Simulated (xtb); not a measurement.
xtb input (GFN2-xTB):

```bash
xtb mol.xyz --gfn 2 --sp --chrg 0 --uhf 0
```
mol.xyz:
```
7

C     -0.00000000    -0.00000000     0.00000000
C     -0.00517784    -0.00003491     1.30012584
C      0.00517784     0.00003491    -1.30012584
H     -0.01084802     0.92621741     1.86315371
H     -0.00399217    -0.92631746     1.86313127
H      0.93368018     0.00347788    -1.85945350
H     -0.91884000    -0.00337783    -1.86683148
```

Output:

```
           -------------------------------------------------
          |                Calculation Setup                |
           -------------------------------------------------

           -------------------------------------------------
          |                 G F N 2 - x T B                 |
           -------------------------------------------------

        Reference                      10.1021/acs.jctc.8b01176
      * Hamiltonian:
        H0-scaling (s, p, d)           1.850000    2.230000    2.230000
        zeta-weighting                 0.500000
      * Dispersion:
        s8                             2.700000
        a1                             0.520000
        a2                             5.000000
        s9                             5.000000
      * Repulsion:
        kExp                           1.500000    1.000000
        rExp                           1.000000
      * Coulomb:
        alpha                          2.000000
        third order                    shell-resolved
        anisotropic                    true
        a3                             3.000000
        a5                             4.000000
        cn-shift                       1.200000
        cn-exp                         4.000000
        max-rad                        5.000000

          ...................................................
          :                      SETUP                      :
          :.................................................:
          :  # basis functions                  16          :
          :  # atomic orbitals                  16          :
          :  # shells                           10          :
          :  # electrons                        16          :
          :  max. iterations                   250          :
          :  Hamiltonian                  GFN2-xTB          :
          :  restarted?                      false          :
          :  GBSA solvation                  false          :
          :  PC potential                    false          :
          :  electronic temp.          300.0000000     K    :
          :  accuracy                    1.0000000          :
          :  -> integral cutoff          0.2500000E+02      :
          :  -> integral neglect         0.1000000E-07      :
          :  -> SCF convergence          0.1000000E-05 Eh   :
          :  -> wf. convergence          0.1000000E-03 e    :
          :  Broyden damping             0.4000000          :
          :  net charge                          0          :
          :  unpaired electrons                  0          :
          ...................................................

 iter      E             dE          RMSdq      gap      omega  full diag
   1     -8.5422656 -0.854227E+01  0.660E+00    5.77       0.0  T
   2     -8.5530503 -0.107847E-01  0.419E+00    5.55       1.0  T
   3     -8.5368322  0.162181E-01  0.271E+00    5.75       1.0  T
   4     -8.5642221 -0.273898E-01  0.271E-01    5.54       1.0  T
   5     -8.5643907 -0.168641E-03  0.505E-02    5.56       1.0  T
   6     -8.5643879  0.279358E-05  0.340E-02    5.55       1.1  T
   7     -8.5643927 -0.475735E-05  0.195E-03    5.56      19.4  T
   8     -8.5643927 -0.223912E-07  0.333E-04    5.56     113.5  T
   9     -8.5643927  0.184208E-11  0.405E-05    5.56     932.3  T

   *** convergence criteria satisfied after 9 iterations ***

         #    Occupation            Energy/Eh            Energy/eV
      -------------------------------------------------------------
         1        2.0000           -0.6143553             -16.7175
         2        2.0000           -0.5874137             -15.9843
         3        2.0000           -0.5216211             -14.1940
         4        2.0000           -0.4881112             -13.2822
         5        2.0000           -0.4881112             -13.2822
         6        2.0000           -0.4692286             -12.7684
         7        2.0000           -0.3936076             -10.7106
         8        2.0000           -0.3936076             -10.7106 (HOMO)
         9                         -0.1894611              -5.1555 (LUMO)
        10                         -0.1894611              -5.1555
        11                          0.1129932               3.0747
        12                          0.1759401               4.7876
        13                          0.3201668               8.7122
       ...                                ...                  ...
        16                          1.0588508              28.8128
      -------------------------------------------------------------
                  HL-Gap            0.2041465 Eh            5.5551 eV
             Fermi-level           -0.2915343 Eh           -7.9331 eV

 SCC (total)                   0 d,  0 h,  0 min,  0.005 sec
 SCC setup                      ...        0 min,  0.000 sec (  3.089%)
 Dispersion                     ...        0 min,  0.000 sec (  0.967%)
 classical contributions        ...        0 min,  0.000 sec (  0.406%)
 integral evaluation            ...        0 min,  0.001 sec ( 13.699%)
 iterations                     ...        0 min,  0.003 sec ( 51.737%)
 molecular gradient             ...        0 min,  0.001 sec ( 26.595%)
 printout                       ...        0 min,  0.000 sec (  3.107%)

         :::::::::::::::::::::::::::::::::::::::::::::::::::::
         ::                     SUMMARY                     ::
         :::::::::::::::::::::::::::::::::::::::::::::::::::::
         :: total energy              -8.374796264540 Eh    ::
         :: gradient norm              0.012400517933 Eh/a0 ::
         :: HOMO-LUMO gap              5.555109021557 eV    ::
         ::.................................................::
         :: SCC energy                -8.564392540654 Eh    ::
         :: -> isotropic ES            0.002104593667 Eh    ::
         :: -> anisotropic ES          0.001002990118 Eh    ::
         :: -> anisotropic XC          0.010980703733 Eh    ::
         :: -> dispersion             -0.002294414593 Eh    ::
         :: repulsion energy           0.189596276115 Eh    ::
         :: add. restraining           0.000000000000 Eh    ::
         :: total charge               0.000000000000 e     ::
         :::::::::::::::::::::::::::::::::::::::::::::::::::::

           -------------------------------------------------
          |                Property Printout                |
           -------------------------------------------------

    * Orbital Energies and Occupations

         #    Occupation            Energy/Eh            Energy/eV
      -------------------------------------------------------------
         1        2.0000           -0.6143553             -16.7175
         2        2.0000           -0.5874137             -15.9843
         3        2.0000           -0.5216211             -14.1940
         4        2.0000           -0.4881112             -13.2822
         5        2.0000           -0.4881112             -13.2822
         6        2.0000           -0.4692286             -12.7684
         7        2.0000           -0.3936076             -10.7106
         8        2.0000           -0.3936076             -10.7106 (HOMO)
         9                         -0.1894611              -5.1555 (LUMO)
        10                         -0.1894611              -5.1555
        11                          0.1129932               3.0747
        12                          0.1759401               4.7876
        13                          0.3201668               8.7122
        14                          0.3201668               8.7122
        15                          0.3880224              10.5586
        16                          1.0588508              28.8128
Note: The following floating-point exceptions are signalling: IEEE_UNDERFLOW_FLAG IEEE_DENORMAL
normal termination of xtb
      -------------------------------------------------------------
                  HL-Gap            0.2041465 Eh            5.5551 eV
             Fermi-level           -0.2915343 Eh           -7.9331 eV

     #   Z          covCN         q      C6AA      α(0)
     1   6 C        1.962    -0.003    31.163     9.015
     2   6 C        2.832    -0.103    30.592     9.064
     3   6 C        2.832    -0.103    30.592     9.064
     4   1 H        0.925     0.052     2.290     2.366
     5   1 H        0.925     0.052     2.290     2.366
     6   1 H        0.925     0.052     2.290     2.366
     7   1 H        0.925     0.052     2.290     2.366

 Mol. C6AA /au·bohr⁶  :        514.907088
 Mol. C8AA /au·bohr⁸  :      12217.719964
 Mol. α(0) /au        :         36.607056

Wiberg/Mayer (AO) data.
largest (>0.10) Wiberg bond orders for each atom

 ---------------------------------------------------------------------------
     #   Z sym  total        # sym  WBO       # sym  WBO       # sym  WBO
 ---------------------------------------------------------------------------
     1   6 C    3.977 --     3 C    1.977     2 C    1.977
     2   6 C    3.984 --     1 C    1.977     5 H    0.947     4 H    0.947
     3   6 C    3.984 --     1 C    1.977     6 H    0.947     7 H    0.947
     4   1 H    0.997 --     2 C    0.947
     5   1 H    0.997 --     2 C    0.947
     6   1 H    0.997 --     3 C    0.947
     7   1 H    0.997 --     3 C    0.947
 ---------------------------------------------------------------------------

Topologies differ in total number of bonds
Writing topology from bond orders to xtbtopo.mol

molecular dipole:
                 x           y           z       tot (Debye)
 q only:        0.000      -0.000       0.000
   full:        0.000      -0.000       0.000       0.000
molecular quadrupole (traceless):
                xx          xy          yy          xz          yz          zz
 q only:       -0.517       0.000      -0.517      -0.006      -0.000       1.033
  q+dip:       -1.787       0.000      -1.787      -0.021      -0.000       3.574
   full:       -0.941       0.000      -0.941      -0.011      -0.000       1.881

           -------------------------------------------------
          | TOTAL ENERGY               -8.374796264540 Eh   |
          | GRADIENT NORM               0.012400517933 Eh/α |
          | HOMO-LUMO GAP               5.555109021557 eV   |
           -------------------------------------------------

------------------------------------------------------------------------
------------------------------------------------------------------------
 total:
 SCF:
```
